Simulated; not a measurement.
In LDA (plane waves, PAW), LaAlO₃ in the cubic perovskite structure (Pm-3m) relaxes to a = 3.738 Å. La has 12 nearest neighbours from 2.64 Å (cuboctahedral); Al has 6 nearest neighbours from 1.87 Å (octahedral). Against the elements it lies at -341 kJ/mol of atoms, with no fitted shifts.

The Kohn–Sham gap is 3.52 eV (indirect). The valence maximum lies at R and the conduction minimum at Γ.

An equation-of-state fit gives a bulk modulus of 223 GPa. The relaxed-ion elastic constants in GPa are C11 = 387, C12 = 141, C44 = 170. The elastic constants imply a Debye temperature near 706 K. Perturbation theory gives ε∞ = 4.82. Letting the ions move raises it to ε0 = 30.5. Born charges are La +4.47, Al +2.90, O -2.46 e. The phonon dispersion is unstable, down to 80i cm⁻¹. Without the LO–TO term the highest mode at Γ lies at 692 cm^-1.

Measured, for comparison: a (Å) 3.810 [high temperature; as given in Fedwa El-Mellouhi, Edward N. Brothers, Melissa J. Lucero et al., Physical Review B (2013), arXiv:1211.6371] against 3.738. The calculation is for a static lattice.

This is a known high-temperature phase of the composition, computed here at zero pressure and temperature. The cell was relaxed with LDA under the symmetry of its start. The references are the lowest solids computed at this level, not always the standard phases (solids in place of the gases). Scalar-relativistic: spin–orbit coupling is off unless named, which matters more the heavier the elements.

Potentials: the earlier of the program's two PAW sets. The files were generated under PBE; for other functionals the program regenerates the frozen cores, and for LDA and PBEsol the local potential too.
